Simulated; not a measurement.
**AlNH₃ (quartet): correlated methods under varied settings at distance Al1–H4 along a hydrogen transfer = 1.586 Å**

What do other methods and options give for AlNH₃ (quartet) at this geometry, and how long do they take?

Computed with an electronic-structure code, Gaussian basis. Level: the settings change from run to run.

23 further runs of the same task are left out: 18 for a known fault of the program, 4 that didn't finish, 1 set aside as unsound or not needed.

### Step 1. What is computed

The geometry derives from fragments relaxed apart (PBE0/def2-TZVP) and kept rigid, so it is no stationary point. A hydrogen atom is moved between rigid fragments.

5 atoms, charge 0, spin multiplicity 4.

Atoms are counted from 1 here; the program's logs count them from 0.

Bond lengths: Al1–H2 1.586 Å, Al1–H3 1.586 Å, Al1–H4 1.586 Å. Angles: H2–Al1–H3 120.0°, H2–Al1–H4 120.0°, H3–Al1–H4 120.0°.

### Step 2. MP2 on UHF/def2-SVP

Contents of in.yaml:

```yaml
crystal:
  periodic: [false, false, false]
  atoms:
    - {symbol: Al, position_ang: [-1.056898, 0.000000, 0.000000]}
    - {symbol: H, position_ang: [-1.849822, 1.373384, 0.000000]}
    - {symbol: H, position_ang: [-1.849822, -1.373384, 0.000000]}
    - {symbol: H, position_ang: [0.528950, 0.000000, 0.000000]}
    - {symbol: N, position_ang: [2.264102, 0.000000, 0.000000]}
basis:
  gaussian: {orbitals: def2-SVP}
magnetization: {spin_polarized: true, initial_magnetization: 3}
correlation: {method: mp2, electrons: outside_noble_gas}
scf: {lower_state_search: light}
```

Command:

```console
dft run in.yaml --threads 1 --pin off --events-out ev --progress --plain --max-ram 2393MiB
```

Output:

```text
Functional definition: HF
  name "HF"
  cite "Fock, Z. Phys. 61, 126 (1930) doi:10.1007/BF01340294"
  parent pbe
  exchange = exact_x
  correlation = 0
454 factors; integrals over basis functions are off by at most 1.6e-3 eV
mean field evaluation 1: about -8104.0655 eV, gradient 9.1e0 eV
mean field evaluation 2: about -8104.0894 eV, gradient 9.2e0 eV
mean field evaluation 4: about -8105.3638 eV, gradient 1.0e0 eV
mean field evaluation 8: about -8105.3918 eV, gradient 7.0e-4 eV
mean field -8105.39186817 eV, -297.8676571234 hartree, gradient 9.0e-6 eV, S^2 3.761761; 0 other end points of the search recorded, 0 dependent functions left out
6 core orbitals not correlated: weight in the atoms' cores, before any rotation towards them, 1.000 or more for the frozen orbitals, at most 0.000 for the correlated occupied ones
reference -8105.39186817 eV, -297.8676571234 hartree; 7, 4 occupied and 34, 37 virtual orbitals, 454 factors
second order -4.11866607 eV of doubles, -0.00000000 eV of singles
Total energy: -8109.51053425 eV, -298.0190153099 hartree
```

Run time: 0.27 s. Hardware: 1 thread of Arm Neoverse V2, shared host.

From the report: ⟨S²⟩ of the determinant 3.762 (pure quartet: 3.75).

### Step 3. CCSDT on ROHF/STO-3G

in.yaml: that of step 2 with these lines changed.

```diff
@@ -9,5 +9,7 @@
 basis:
-  gaussian: {orbitals: def2-SVP}
-magnetization: {spin_polarized: true, initial_magnetization: 3}
-correlation: {method: mp2, electrons: outside_noble_gas}
+  gaussian: {orbitals: STO-3G}
+magnetization: {spin_polarized: false, initial_magnetization: 3}
+hamiltonian: {pseudopotentials: {relativity: none}}
+correlation: {method: ccsdt, electrons: valence, diis_vectors: 4}
+accuracy: high
 scf: {lower_state_search: light}
```

The command is unchanged.

Output (excerpt; [...] marks lines left out):

```text
Functional definition: HF
  name "HF"
  cite "Fock, Z. Phys. 61, 126 (1930) doi:10.1007/BF01340294"
  parent pbe
[...]
269 factors; integrals over basis functions are off by at most 1.5e-8 eV
[...]
mean field -8011.31996858 eV, -294.4105785775 hartree, gradient 1.6e-8 eV, S^2 3.750000; 0 other end points of the search recorded, 0 dependent functions left out
6 core orbitals not correlated: weight in the atoms' cores, before any rotation towards them, 0.999 or more for the frozen orbitals, at most 0.000 for the correlated occupied ones
reference -8011.31996858 eV, -294.4105785775 hartree; 7, 4 occupied and 4, 7 virtual orbitals, 269 factors
second order -1.00648874 eV of doubles, -0.01431953 eV of singles
cycle   1  -1.34780169 eV  change   -3.3e-1 eV  update   5.1e-2
[...]
cycle  33  -1.55527255 eV  change   7.1e-11 eV  update  4.0e-10
Total energy: -8012.87524113 eV, -294.4677337897 hartree
```

Wall time 0.87 s (1 thread of Arm Neoverse V2, shared host).

From the report: correlation -1.5553 eV; T1 0.010; largest double amplitude 0.07.

### Step 4. CCSD on ROHF/STO-3G

in.yaml: that of step 3 with these lines changed.

```diff
@@ -9,7 +9,5 @@
 basis:
-  gaussian: {orbitals: STO-3G}
+  gaussian: {orbitals: STO-3G, point_charges: [{charge: 0.50, position_ang: [5.481, -0.585, -0.492]}]}
 magnetization: {spin_polarized: false, initial_magnetization: 3}
-hamiltonian: {pseudopotentials: {relativity: none}}
-correlation: {method: ccsdt, electrons: valence, diis_vectors: 4}
-accuracy: high
-scf: {lower_state_search: light}
+correlation: {method: ccsd, electrons: outside_noble_gas}
+scf: {omitted_lower_state_checks: [cluster_reference]}
```

The command is unchanged.

Output (excerpt; [...] marks lines left out):

```text
Functional definition: HF
  name "HF"
  cite "Fock, Z. Phys. 61, 126 (1930) doi:10.1007/BF01340294"
  parent pbe
[...]
190 factors; integrals over basis functions are off by at most 3.3e-5 eV
[...]
mean field -8011.37190044 eV, -294.4124870384 hartree, gradient 2.9e-6 eV, S^2 3.750000; 0 other end points of the search recorded, 0 dependent functions left out
6 core orbitals not correlated: weight in the atoms' cores, before any rotation towards them, 0.999 or more for the frozen orbitals, at most 0.000 for the correlated occupied ones
reference -8011.37190044 eV, -294.4124870384 hartree; 7, 4 occupied and 4, 7 virtual orbitals, 190 factors
second order -1.00419028 eV of doubles, -0.01471398 eV of singles
cycle   1  -1.34557397 eV  change   -3.3e-1 eV  update   5.0e-2
[...]
cycle  10  -1.53575787 eV  change   -5.4e-6 eV  update   5.7e-6
Total energy: -8012.90765831 eV, -294.4689250991 hartree
Checks for a lower state left out: cluster_reference
```

Run time: 0.12 s. Hardware: 1 thread of Arm Neoverse V2, shared host.

From the report: correlation -1.5358 eV; T1 0.010; largest double amplitude 0.07.

### Step 5. BCCD/cc-pVDZ

in.yaml: that of step 4 with these lines changed.

```diff
@@ -9,5 +9,7 @@
 basis:
-  gaussian: {orbitals: STO-3G, point_charges: [{charge: 0.50, position_ang: [5.481, -0.585, -0.492]}]}
+  gaussian: {orbitals: cc-pVDZ}
 magnetization: {spin_polarized: false, initial_magnetization: 3}
-correlation: {method: ccsd, electrons: outside_noble_gas}
-scf: {omitted_lower_state_checks: [cluster_reference]}
+hamiltonian: {xc: {name: B3LYP}}
+correlation: {method: bccd, electrons: valence}
+scf: {lower_state_search: light}
+output: {forces: true}
```

Launched as before.

Output (excerpt; [...] marks lines left out):

```text
Functional definition: B3LYP
  name "B3LYP"
  cite "Stephens, Devlin, Chabalowski & Frisch, J. Phys. Chem. 98, 11623 (1994) doi:10.1021/j100096a001"
  cite "Becke, Phys. Rev. A 38, 3098 (1988) doi:10.1103/PhysRevA.38.3098"
  cite "Lee, Yang & Parr, Phys. Rev. B 37, 785 (1988) doi:10.1103/PhysRevB.37.785"
  cite "Vosko, Wilk & Nusair, Can. J. Phys. 58, 1200 (1980) doi:10.1139/p80-159"
[...]
446 factors; integrals over basis functions are off by at most 2.1e-3 eV
[...]
mean field -8130.66316931 eV, -298.7963603108 hartree, gradient 9.8e-6 eV, S^2 3.750000; 0 other end points of the search recorded, 0 dependent functions left out
[...]
6 core orbitals not correlated: weight in the atoms' cores, before any rotation towards them, 1.000 or more for the frozen orbitals, at most 0.000 for the correlated occupied ones
reference -8108.42062188 eV, -297.9789617690 hartree; 7, 4 occupied and 34, 37 virtual orbitals, 446 factors
second order -4.43329211 eV of doubles, -0.30061377 eV of singles
cycle   1  -5.49856195 eV  change   -7.6e-1 eV  update   5.6e-2
[...]
cycle  12  -5.74612270 eV  change    1.4e-7 eV  update   1.9e-6
[...]
Total energy: -8114.16674458 eV, -298.1901278834 hartree
Atom 0 at    -1.056898     0.000000     0.000000 Å, force    -0.341769    -0.000000    -0.000000 eV/Å
Atom 1 at    -1.849822     1.373384     0.000000 Å, force    -0.048874     0.041696     0.000000 eV/Å
Atom 2 at    -1.849822    -1.373384     0.000000 Å, force    -0.048874    -0.041696    -0.000000 eV/Å
Atom 3 at     0.528950     0.000000     0.000000 Å, force    -0.874081     0.000000    -0.000000 eV/Å
Atom 4 at     2.264102     0.000000     0.000000 Å, force     1.313599    -0.000000    -0.000000 eV/Å
Dipole moment:    -0.011519    -0.000000    -0.000000 e Å
```

It took 6 s on 1 thread of Arm Neoverse V2, shared host.

From the report: correlation -5.7461 eV; largest double amplitude 0.03.

### Step 6. All runs side by side

Where basis and cores are those of an earlier UCCSDT(Q)/cc-pVDZ run (-8114.3124 eV), and the state is the same kind, the miss against it is given.

| level | correlated | functions | energy (eV) | from UCCSDT(Q) (meV) | time |
| --- | --- | --- | --- | --- | --- |
| MP2 on UHF/def2-SVP | outside noble gas | 47 | -8109.5105 |  | 0.27 s |
| CCSDT on ROHF/STO-3G | valence | 17 | -8012.8752 |  | 0.87 s |
| CCSD on ROHF/STO-3G (beside a point charge) | outside noble gas | 17 | -8012.9077 |  | 0.12 s |
| BCCD/cc-pVDZ (on B3LYP orbitals) | valence | 47 | -8114.1667 | 145.7 | 6 s |

### Step 7. Summary of results

| quantity | value |
| --- | --- |
| runs | 4 |
| quickest | CCSD on ROHF/STO-3G (beside a point charge), 0.12 s |
| slowest | BCCD/cc-pVDZ (on B3LYP orbitals), 6 s |

What this shows: Total energies in different bases, with other cores or another treatment of relativity can't be set against each other. BCCD/cc-pVDZ (on B3LYP orbitals) took 50 times as long as CCSD on ROHF/STO-3G (beside a point charge); the jobs differ in more than the method. Cores frozen from Kohn-Sham orbitals shift the total energy.
